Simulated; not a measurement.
## Pressure gauges and gaskets: equation-of-state parameters at work

Screening note. Bulk modulus and its pressure derivative give the pressure that a small compression needs; a soft, simple solid makes a sensitive pressure gauge, a stiff one a good anvil or seat.

fcc Au serves as the reference. Hydrostatic compression by 3 % of the volume (V₀/V = 1.0309), no change of phase.

**Data**

Computed with a plane-wave PAW program. B₀, B₀′: r²SCAN, Birch–Murnaghan fit of energy against volume; volume per atom: r²SCAN, relaxed cell.

Definitions used: linear estimate = B₀ × compression; P = (B₀/B₀′)[(V₀/V)^B₀′ − 1]; modulus under load = B₀ + B₀′P; relative pressure = P/P_ref.

| crystal | B₀ (GPa) | B₀′ | V (Å³/atom) | measured B₀ (GPa) | linear estimate (GPa) | Murnaghan pressure (GPa) | modulus there (GPa) | pressure (relative) |
|---|---|---|---|---|---|---|---|---|
| Li2Se (anti-fluorite) | 35.3 | 3.9 | 17.87 | – | 1.1 | 1.141 | 39.7 | 0.22 |
| Na2S (anti-fluorite) | 30.7 | 4.3 | 23.00 | – | 0.92 | 0.9982 | 35.0 | 0.196 |
| LiNbO3 (R-3, hR10) | 83.1 | 5.3 | 11.14 | – | 2.5 | 2.744 | 97.6 | 0.54 |
| Li2O (anti-fluorite) | 87.1 | 3.9 | 7.97 | 89 | 2.6 | 2.814 | 98.1 | 0.55 |
| fcc Au, reference | 153 | 5.9 | 17.53 | 182 | 4.6 | 5.100 | 183 | 1.00 |

Runs started from generated or typed cells of the structure named: fcc Au. No claim is made that these are known or stable phases: LiNbO3 (R-3, hR10). Over 15 meV/atom above the lowest phase of their formula at hand: LiNbO3 (R-3, hR10) (31 meV/atom, r²SCAN). Spin–orbit coupling is left out unless named.

**Worked example**

For Li2Se, step by step:

- linear estimate: 35.3 × 3/100 = 1.1 GPa
- P = (35.3/3.9) × (1.0309^3.9 − 1) = 1.141 GPa
- modulus there: 35.3 + 3.9 × 1.141 = 39.7 GPa
- relative pressure: 1.141/5.100 = 0.22

The steps for fcc Au:

linear estimate: 153 × 3/100 = 4.6 GPa; P = (153/5.9) × (1.0309^5.9 − 1) = 5.100 GPa; modulus there: 153 + 5.9 × 5.100 = 183 GPa.

**Result**

By relative pressure (highest first): fcc Au (1.00 ± 0.050), Li2O (0.55 ± 0.028) ≈ LiNbO3 (R-3, hR10) (0.54 ± 0.027), Li2Se (0.22 ± 0.011), Na2S (0.196 ± 0.0099). The ± follows from allowances picked for this note (B₀ 5 %, B₀′ 0.4), carried to first order and added in quadrature, each row's own inputs moving alone; ≈ joins neighbours closer than their two ± added in quadrature.

B₀, computed minus measured: Li2O −2 %, fcc Au −16 %. The miss passes 2.5 times the allowance (10 % at least for gaps, and where none is set) for fcc Au; the cause may lie in the method, in the phase or state computed, or in the measured entry.

**Caveats**

B₀′ is the least certain number of such a fit, often by half a unit. Where several phases of a formula are at hand, those over 0.1 eV/atom above the lowest were not drawn (by r²SCAN where it compared them, else by the largest value; a layered or molecular lowest phase counts only with a dispersion term); other phases could lie lower still. Each row is the phase named, which need not be the stable one under ambient conditions. The rows are a sample and no shortlist: familiar crystals first, some related and some not, whatever their agreement with measurement; tables with many equal figures were not kept. Limits of the draw: no layered crystals, B₀′ of 2 to 8; no unfamiliar magnets, and cubic perovskites only if shown or known to be stable. As a rule kept out of such tables: 4f compounds, open-shell compounds run without a Hubbard term, cells found unstable in the tests at hand, cells close to a higher symmetry, and runs set to a pressure or over 12 % in volume from the crystal's fullest run. A dash marks a value that is not given here.

A measured value of the kinds listed is shown where the reference table holds a checked lead value of that kind for the structure, not marked there as doubtful, approximate or recalled, whatever its agreement with ours; values from the Materials Project, the COD, web pages and sources after 2024 are not used, and direct gaps only where our runs find the gap direct. Measured values: Li2O B₀ (0 K or low temperature; extrapolated to 0 K; zero-point effect not removed), as given in Shukla et al. 1998, arXiv:cond-mat/9803380. fcc Au B₀ (static lattice; 0 K value with the zero-point phonon effect removed), as given in Mejia-Rodriguez et al. 2018, arXiv:1807.09216. Differences from them hold thermal and zero-point effects unless the basis says static lattice.
